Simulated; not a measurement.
**HCl (singlet): one geometry, many settings at distance Cl1–H2 = 1.279 Å**

Aim: run HCl (singlet) at one geometry under a spread of methods and options, and see what each costs and gives.

Computed with an electronic-structure code, Gaussian basis. Level: the settings change from run to run.

17 further runs of the same task are left out: 12 that didn't finish, 5 set aside as unsound or not needed.

## 1. The geometry

The geometry derives from a PBE0/def2-TZVP stationary point (not a proven minimum). One bond is set to the value named and the two fragments are kept rigid.

2 atoms, charge 0, spin multiplicity 1.

Atoms are counted from 1 here; the program's logs count them from 0.

Bond lengths: Cl1–H2 1.279 Å.

## 2. CCSDT on UHF/def2-mTZVP

in.yaml reads:

```yaml
crystal:
  periodic: [false, false, false]
  atoms:
    - {symbol: Cl, position_ang: [0.000000, 0.000000, 0.000000]}
    - {symbol: H, position_ang: [0.000000, 0.000000, 1.278800]}
basis:
  gaussian: {orbitals: def2-mTZVP}
magnetization: {spin_polarized: true, initial_magnetization: 0}
correlation: {method: ccsdt, electrons: valence}
scf: {omitted_lower_state_checks: [cluster_reference]}
```

Started as:

```console
dft run in.yaml --threads 1 --pin off --events-out ev --progress --plain --max-ram 2393MiB
```

Output:

```text
Functional definition: HF
  name "HF"
  cite "Fock, Z. Phys. 61, 126 (1930) doi:10.1007/BF01340294"
  parent pbe
  exchange = exact_x
  correlation = 0
these checks for a lower state are left out or cut short: cluster_reference
345 factors; integrals over basis functions are off by at most 1.2e-7 eV
mean field evaluation 1: about -12519.1553 eV, gradient 7.6e0 eV
mean field evaluation 2: about -12519.1550 eV, gradient 7.6e0 eV
mean field evaluation 4: about -12519.5944 eV, gradient 6.4e-1 eV
mean field evaluation 8: about -12519.5989 eV, gradient 2.8e-4 eV
mean field -12519.59894396 eV, -460.0867751015 hartree, gradient 1.7e-6 eV, S^2 0.000000; 0 other end points of the search recorded, 0 dependent functions left out
5 core orbitals not correlated: weight in the atoms' cores, before any rotation towards them, 1.000 or more for the frozen orbitals, at most 0.000 for the correlated occupied ones
reference -12519.59894396 eV, -460.0867751015 hartree; 4, 4 occupied and 16, 16 virtual orbitals, 345 factors
second order -3.93770430 eV of doubles, -0.00000000 eV of singles
cycle   1  -4.27194740 eV  change   -3.3e-1 eV  update   3.8e-2
cycle   2  -4.42103759 eV  change   -1.5e-1 eV  update   1.4e-2
cycle   3  -4.43238293 eV  change   -1.1e-2 eV  update   3.1e-3
cycle   4  -4.43259385 eV  change   -2.1e-4 eV  update   8.5e-4
cycle   5  -4.43246093 eV  change    1.3e-4 eV  update   2.1e-4
cycle   6  -4.43244070 eV  change    2.0e-5 eV  update   6.6e-5
cycle   7  -4.43245795 eV  change   -1.7e-5 eV  update   2.0e-5
cycle   8  -4.43246326 eV  change   -5.3e-6 eV  update   4.9e-6
cycle   9  -4.43246213 eV  change    1.1e-6 eV  update   1.3e-6
cycle  10  -4.43246189 eV  change    2.3e-7 eV  update   3.1e-7
Total energy: -12524.03140585 eV, -460.2496650717 hartree
Checks for a lower state left out: cluster_reference
```

Wall time 1 s (1 thread of Arm Neoverse V1, shared host).

From the report: ⟨S²⟩ of the determinant 0.000 (pure singlet: 0.00); correlation -4.4325 eV; T1 0.004; largest double amplitude 0.05.

## 3. CCSD/6-31G*

in.yaml reads:

```yaml
crystal:
  periodic: [false, false, false]
  atoms:
    - {symbol: Cl, position_ang: [0.000000, 0.000000, 0.000000]}
    - {symbol: H, position_ang: [0.000000, 0.000000, 1.278800]}
basis:
  gaussian: {orbitals: "6-31G*"}
magnetization: {spin_polarized: false}
hamiltonian: {xc: {name: r2SCAN}}
correlation: {method: ccsd, electrons: all}
accuracy: high
scf: {lower_state_search: off}
```

The command is unchanged.

Output:

```text
Functional definition: r2SCAN
  name "r2SCAN"
  cite "Furness, Kaplan, Ning, Perdew & Sun, J. Phys. Chem. Lett. 11, 8208 (2020) doi:10.1021/acs.jpclett.0c02405"
  cite "Furness, Kaplan, Ning, Perdew & Sun, J. Phys. Chem. Lett. 11, 9248 (2020) doi:10.1021/acs.jpclett.0c03077"
  parent r2scan
  parameter k0 = 0.174
  parameter k1 = 0.065
  parameter a1 = 4.9479
  exchange = r2scan_x(k0 = k0, k1 = k1, a1 = a1)
  correlation = r2scan_c
these checks for a lower state are left out or cut short: stability, starts, cluster_reference, orbital_swaps, neighbouring_geometries, increment
328 factors; integrals over basis functions are off by at most 3.8e-9 eV
mean field evaluation 1: about -12537.3228 eV, gradient 8.9e0 eV
mean field evaluation 2: about -12537.3180 eV, gradient 8.9e0 eV
mean field evaluation 4: about -12537.5437 eV, gradient 4.2e-1 eV
mean field evaluation 8: about -12537.5442 eV, gradient 3.8e-3 eV
mean field evaluation 16: about -12537.5442 eV, gradient 4.8e-8 eV
mean field -12537.54417778 eV, -460.7462502809 hartree, gradient 4.8e-8 eV, S^2 0.000000; 0 other end points of the search recorded, 0 dependent functions left out
reference -12518.78671207 eV, -460.0569261300 hartree; 9, 9 occupied and 12, 12 virtual orbitals, 328 factors
second order -3.91888953 eV of doubles, -0.07284096 eV of singles
cycle   1  -4.29030484 eV  change   -3.0e-1 eV  update   3.1e-2
cycle   2  -4.37896868 eV  change   -8.9e-2 eV  update   9.9e-3
cycle   3  -4.38250242 eV  change   -3.5e-3 eV  update   1.8e-3
cycle   4  -4.38281652 eV  change   -3.1e-4 eV  update   2.7e-4
cycle   5  -4.38268706 eV  change    1.3e-4 eV  update   5.0e-5
cycle   6  -4.38269214 eV  change   -5.1e-6 eV  update   9.0e-6
cycle   7  -4.38269333 eV  change   -1.2e-6 eV  update   2.0e-6
cycle   8  -4.38269323 eV  change    9.7e-8 eV  update   4.2e-7
cycle   9  -4.38269321 eV  change    2.4e-8 eV  update   1.0e-7
cycle  10  -4.38269330 eV  change   -9.0e-8 eV  update   3.2e-8
cycle  11  -4.38269326 eV  change    3.9e-8 eV  update   1.8e-8
cycle  12  -4.38269327 eV  change   -7.4e-9 eV  update   9.4e-9
cycle  13  -4.38269342 eV  change   -1.5e-7 eV  update   3.9e-8
cycle  14  -4.38269345 eV  change   -3.0e-8 eV  update   1.2e-8
cycle  15  -4.38269345 eV  change   -5.8e-9 eV  update   1.7e-9
cycle  16  -4.38269346 eV  change   -1.1e-9 eV  update  4.2e-10
Total energy: -12523.16940552 eV, -460.2179871439 hartree
Checks for a lower state left out: stability, starts, cluster_reference, orbital_swaps, neighbouring_geometries, increment
```

Run time: 1.1 s. Hardware: 1 thread of Arm Neoverse V1, shared host.

From the report: correlation -4.3827 eV; T1 0.003; largest double amplitude 0.07. The orbitals are Kohn-Sham ones, so correlation energy and T1 don't compare with those on Hartree-Fock orbitals.

## 4. CASCI(2,2)/cc-pVDZ

in.yaml reads:

```yaml
crystal:
  periodic: [false, false, false]
  atoms:
    - {symbol: Cl, position_ang: [0.000000, 0.000000, 0.000000]}
    - {symbol: H, position_ang: [0.000000, 0.000000, 1.278800]}
basis:
  gaussian: {orbitals: cc-pVDZ}
correlation: {active_space: {window: {electrons: 2, orbitals: 2}, fixed_orbitals: true, states: [{multiplicity: 1, weights: [0.5, 1, 1]}], root: 1}}
```

The command is unchanged.

Output:

```text
Functional definition: HF
  name "HF"
  cite "Fock, Z. Phys. 61, 126 (1930) doi:10.1007/BF01340294"
  parent pbe
  exchange = exact_x
  correlation = 0
405 factors; integrals over basis functions are off by at most 1.3e-7 eV
mean field evaluation 1: about -12519.2581 eV, gradient 1.1e1 eV
mean field evaluation 2: about -12519.2584 eV, gradient 1.1e1 eV
mean field evaluation 4: about -12519.6678 eV, gradient 8.5e-1 eV
mean field evaluation 8: about -12519.6717 eV, gradient 1.9e-6 eV
mean field -12519.67169082 eV, -460.0894484993 hartree, gradient 6.5e-7 eV, S^2 0.000000; 0 other end points of the search recorded, 0 dependent functions left out
reference -12519.67169082 eV, -460.0894484993 hartree; 9, 9 occupied and 14, 14 virtual orbitals, 405 factors
state -12519.67586839 eV, -460.0896020224 hartree
state -12510.54086650 eV, -459.7538968946 hartree
state -12495.10830180 eV, -459.1867606024 hartree
WARN: the results are in doubt because the space or a class takes a part of the degenerate orbitals at -12.8265 eV
Total energy: -12510.54086650 eV, -459.7538968946 hartree
In doubt: the space or a class takes a part of the degenerate orbitals at -12.8265 eV
```

It took 0.15 s on 1 thread of Arm Neoverse V1, shared host.

From the report: 2 determinants; active occupations (of the averaged states) 1.20, 0.80. Mind the lines of doubt at the end of the log.

## 5. NEVPT2(4,7)/cc-pVDZ

in.yaml reads:

```yaml
crystal:
  periodic: [false, false, false]
  atoms:
    - {symbol: Cl, position_ang: [0.000000, 0.000000, 0.000000]}
    - {symbol: H, position_ang: [0.000000, 0.000000, 1.278800]}
basis:
  gaussian: {orbitals: cc-pVDZ}
hamiltonian: {pseudopotentials: {relativity: scalar}}
correlation: {method: sc_nevpt2, electrons: valence, active_space: {window: {electrons: 4, orbitals: 7}}}
output: {forces: true}
```

Launched as before.

Output:

```text
Functional definition: HF
  name "HF"
  cite "Fock, Z. Phys. 61, 126 (1930) doi:10.1007/BF01340294"
  parent pbe
  exchange = exact_x
  correlation = 0
239 factors; integrals over basis functions are off by at most 6.9e-4 eV
mean field evaluation 1: about -12553.0842 eV, gradient 1.1e1 eV
mean field evaluation 2: about -12553.0845 eV, gradient 1.1e1 eV
mean field evaluation 4: about -12553.4933 eV, gradient 8.5e-1 eV
mean field evaluation 8: about -12553.4970 eV, gradient 1.8e-6 eV
mean field -12553.49703959 eV, -461.3325071391 hartree, gradient 6.1e-7 eV, S^2 0.000000; 0 other end points of the search recorded, 0 dependent functions left out
reference -12553.49703959 eV, -461.3325071391 hartree; 9, 9 occupied and 14, 14 virtual orbitals, 239 factors
state -12554.88594347 eV, -461.3835484153 hartree
state -12554.88594347 eV, -461.3835484153 hartree; corrected -12557.61059037 eV, -461.4836773420 hartree
state -12554.85190628 eV, -461.3822975716 hartree
state -12554.85190628 eV, -461.3822975716 hartree; corrected -12557.39323169 eV, -461.4756895577 hartree
state -12554.88594347 eV, -461.3835484153 hartree; corrected -12557.61059037 eV, -461.4836773420 hartree
the calculation of the forces begins
Total energy: -12557.61059037 eV, -461.4836773420 hartree
Relativity: scalar
Atom 0 at     0.000000     0.000000     0.000000 Å, force     0.000000     0.000000    -0.431935 eV/Å
Atom 1 at     0.000000     0.000000     1.278800 Å, force    -0.000000    -0.000000     0.431935 eV/Å
Dipole moment:    -0.000000    -0.000000     0.277060 e Å
```

Run time: 1.9 s. Hardware: 1 thread of Arm Neoverse V1, shared host.

From the report: 225 determinants; active occupations 1.98, 1.97, 0.03, 0.01, 0.01, 0.01, 0.00.

## 6. BCCD on UHF/cc-pVDZ

in.yaml reads:

```yaml
crystal:
  periodic: [false, false, false]
  atoms:
    - {symbol: Cl, position_ang: [0.000000, 0.000000, 0.000000]}
    - {symbol: H, position_ang: [0.000000, 0.000000, 1.278800]}
basis:
  gaussian: {orbitals: cc-pVDZ}
magnetization: {spin_polarized: true, initial_magnetization: 0}
correlation: {method: bccd, electrons: outside_noble_gas}
scf: {omitted_lower_state_checks: [cluster_reference]}
```

The command is unchanged.

Output:

```text
Functional definition: HF
  name "HF"
  cite "Fock, Z. Phys. 61, 126 (1930) doi:10.1007/BF01340294"
  parent pbe
  exchange = exact_x
  correlation = 0
these checks for a lower state are left out or cut short: cluster_reference
240 factors; integrals over basis functions are off by at most 6.3e-4 eV
mean field evaluation 1: about -12519.2518 eV, gradient 7.5e0 eV
mean field evaluation 2: about -12519.2560 eV, gradient 7.6e0 eV
mean field evaluation 4: about -12519.6675 eV, gradient 6.0e-1 eV
mean field evaluation 8: about -12519.6717 eV, gradient 4.8e-4 eV
mean field -12519.67168439 eV, -460.0894482631 hartree, gradient 5.2e-6 eV, S^2 0.000000; 0 other end points of the search recorded, 0 dependent functions left out
5 core orbitals not correlated: weight in the atoms' cores, before any rotation towards them, 1.000 or more for the frozen orbitals, at most 0.000 for the correlated occupied ones
reference -12519.67168439 eV, -460.0894482631 hartree; 4, 4 occupied and 14, 14 virtual orbitals, 240 factors
second order -3.98239258 eV of doubles, -0.00000000 eV of singles
cycle   1  -4.33767975 eV  change   -3.6e-1 eV  update   3.2e-2
cycle   2  -4.42270971 eV  change   -8.5e-2 eV  update   1.0e-2
cycle   3  -4.42791227 eV  change   -5.2e-3 eV  update   1.9e-3
cycle   4  -4.42795506 eV  change   -4.3e-5 eV  update   3.5e-4
cycle   5  -4.42788715 eV  change    6.8e-5 eV  update   7.4e-5
cycle   6  -4.42788711 eV  change    3.3e-8 eV  update   1.2e-5
cycle   7  -4.42788855 eV  change   -1.4e-6 eV  update   3.3e-6
Total energy: -12524.09957294 eV, -460.2521701659 hartree
Checks for a lower state left out: cluster_reference
```

It took 0.39 s on 1 thread of Arm Neoverse V1, shared host.

From the report: ⟨S²⟩ of the determinant 0.000 (pure singlet: 0.00); correlation -4.4279 eV; largest double amplitude 0.05.

[end of part 1 of 2]
